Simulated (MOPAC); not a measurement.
# PM7 run of C5H8 (SMILES C=C1CCC1)

We compute a geometry optimisation of C5H8. 

The calculation is run with MOPAC 23.2.5.

12 further runs of the same task are left out: 12 set aside as unsound or not needed.

**What was measured.**

From NIST CCCBDB, for the gas: dipole moment 0.51 D.

CRC Handbook of Chemistry and Physics quotes, for the gas at 298.15 K: heat of formation 29.1 kcal/mol.

How close the calculation comes is told below.

## 1. The system as given

C5H8 has 13 atoms, charge 0, and is taken as a singlet. SMILES: `C=C1CCC1`. All atoms were displaced at random from a relaxed shape. The run starts from this shape.

Bond lengths: C1–C2 1.333 Å, C2–C3 1.524 Å, C3–C4 1.531 Å, C2–C5 1.489 Å, C4–C5 1.554 Å, C1–H6 1.081 Å, C1–H7 1.065 Å, C3–H8 1.081 Å, C3–H9 1.100 Å, C4–H10 1.076 Å, C4–H11 1.097 Å, C5–H12 1.103 Å, C5–H13 1.073 Å. Some angles: C1–C2–C3 133.0°, C1–C2–C5 134.9°, C3–C2–C5 92.0°, C2–C3–C4 89.1°, C3–C4–C5 89.3°, C2–C5–C4 89.5°, C2–C1–H6 122.1°, C2–C1–H7 119.9°, C2–C3–H8 115.9°, C2–C3–H9 113.6°.

## 2. A structure relaxation at PM7

job.mop reads:

```
PM7 GNORM=0.05 CYCLES=300 MULLIK PRECISE DISP EF AUX(PRECISION=6) THREADS=1
C5H8

C     -0.844066     1.786589     0.355526
C     -0.264978     0.610460     0.112800
C     -0.467349    -0.786980     0.686713
C      0.610234    -1.308700    -0.267347
C      0.781255     0.129118    -0.831486
H     -1.602058     1.906671     1.116944
H     -0.545901     2.648599    -0.193734
H     -1.457416    -1.204705     0.573105
H     -0.228898    -0.861634     1.758362
H      0.261068    -2.028360    -0.986321
H      1.519279    -1.696061     0.208399
H      0.521828     0.249370    -1.896588
H      1.750893     0.562782    -0.682075
```

Started as:

```console
$ mopac job.mop
```

job.out:

```text
MOPAC v23.2.5
PM7 CALCULATION RESULTS
[...]
 *  GNORM      - EXIT WHEN GRADIENT NORM DROPS BELOW 0.050
[...]
           Empirical Formula: C5 H8  =    13 atoms
      MOLECULAR POINT GROUP   :   C2v
[...]
 CYCLE:     1 TIME:   0.008 TIME LEFT:  2.00D  GRAD.:    59.181 HEAT:  19.90888
[...]
 CYCLE:    26 TIME:   0.000 TIME LEFT:  2.00D  GRAD.:     0.036 HEAT:  18.43391
[...]
     SCF FIELD WAS ACHIEVED
[...]
                              SUM =         18.42406 KCAL/MOL = FINAL HEAT OF FORMATION
          TOTAL ENERGY            =       -721.32024 EV
          ELECTRONIC ENERGY       =      -2866.41266 EV
          CORE-CORE REPULSION     =       2145.09243 EV
          COSMO AREA              =        118.90 SQUARE ANGSTROMS
          COSMO VOLUME            =        105.01 CUBIC ANGSTROMS
          GRADIENT NORM           =          0.03648          =       0.01012 PER ATOM
          IONIZATION POTENTIAL    =          9.887259 EV
          HOMO LUMO ENERGIES (EV) =         -9.887  1.200
          NO. OF FILLED LEVELS    =         14
          MOLECULAR WEIGHT        =         68.1182         POINT GROUP:  C2v
[...]
              NET ATOMIC CHARGES AND DIPOLE CONTRIBUTIONS
  ATOM NO.   TYPE          CHARGE      No. of ELECS.   s-Pop       p-Pop
    1          C          -0.387794        4.3878     1.08484     3.30295
    2          C           0.060615        3.9394     1.08397     2.85541
    3          C          -0.301554        4.3016     1.06601     3.23554
    4          C          -0.264795        4.2648     1.06748     3.19731
    5          C          -0.301561        4.3016     1.06601     3.23555
    6          H           0.153836        0.8462     0.84616
    7          H           0.153831        0.8462     0.84617
    8          H           0.152155        0.8478     0.84785
    9          H           0.152155        0.8478     0.84784
   10          H           0.139409        0.8606     0.86059
   11          H           0.139397        0.8606     0.86060
   12          H           0.152153        0.8478     0.84785
[...]
 DIPOLE           X         Y         Z       TOTAL
 POINT-CHG.     0.264    -0.560    -0.114     0.630
 HYBRID         0.011    -0.024    -0.005     0.027
 SUM            0.276    -0.584    -0.119     0.657
[...]
 * JOB ENDED NORMALLY *
[...]
```

Wall time 0.14 s (1 thread of Arm Neoverse N1, shared host).

Steps, from the record of the run:

```tsv
step	energy from the first frame kept (eV)	largest force (eV/Å)
0	0.0000	1.3345
2	-0.0437	0.8615
4	-0.0596	0.2669
6	-0.0620	0.2036
8	-0.0628	0.1675
10	-0.0637	0.0504
12	-0.0638	0.0506
14	-0.0639	0.0074
16	-0.0639	0.0079
18	-0.0639	0.0055
20	-0.0640	0.0043
22	-0.0640	0.0023
24	-0.0640	0.0015
25	-0.0640	0.0008
```

After the run. Bond lengths: C1–C2 1.326 Å, C2–C3 1.512 Å, C3–C4 1.561 Å, C2–C5 1.512 Å, C4–C5 1.561 Å, C1–H6 1.077 Å, C1–H7 1.077 Å, C3–H8 1.094 Å, C3–H9 1.094 Å, C4–H10 1.091 Å, C4–H11 1.091 Å, C5–H12 1.094 Å, C5–H13 1.094 Å. Some angles: C1–C2–C3 133.6°, C1–C2–C5 133.6°, C3–C2–C5 92.7°, C2–C3–C4 89.1°, C3–C4–C5 89.0°, C2–C5–C4 89.1°, C2–C1–H6 123.4°, C2–C1–H7 123.4°, C2–C3–H8 114.8°, C2–C3–H9 114.8°.

## 3. Summary of results

At PM7:

| quantity | value |
| --- | --- |
| total energy at the end | -26.50803 Eh |
| dipole moment | 0.66 D |
| HOMO energy | -9.89 eV |
| LUMO energy | 1.20 eV |
| HOMO–LUMO gap | 11.09 eV |
| dispersion energy | -2.17 kJ/mol |
| heat of formation | 18.4 kcal/mol |

**Reading.** At the final geometry: Bond lengths: C1–C2 1.326 Å, C2–C3 1.512 Å, C3–C4 1.561 Å, C2–C5 1.512 Å, C4–C5 1.561 Å, C1–H6 1.077 Å, C1–H7 1.077 Å, C3–H8 1.094 Å, C3–H9 1.094 Å, C4–H10 1.091 Å, C4–H11 1.091 Å, C5–H12 1.094 Å, C5–H13 1.094 Å. Some angles: C1–C2–C3 133.6°, C1–C2–C5 133.6°, C3–C2–C5 92.7°, C2–C3–C4 89.1°, C3–C4–C5 89.0°, C2–C5–C4 89.1°, C2–C1–H6 123.4°, C2–C1–H7 123.4°, C2–C3–H8 114.8°, C2–C3–H9 114.8°. The optimisation took 25 steps and changed the energy by -0.064 eV. The measured dipole moment is 0.51 D (NIST CCCBDB); the computed value is 0.15 D (29 %) too high. The measured heat of formation at 298 K is 29.1 kcal/mol (CRC Handbook of Chemistry and Physics); the method is off by -10.6 kcal/mol.
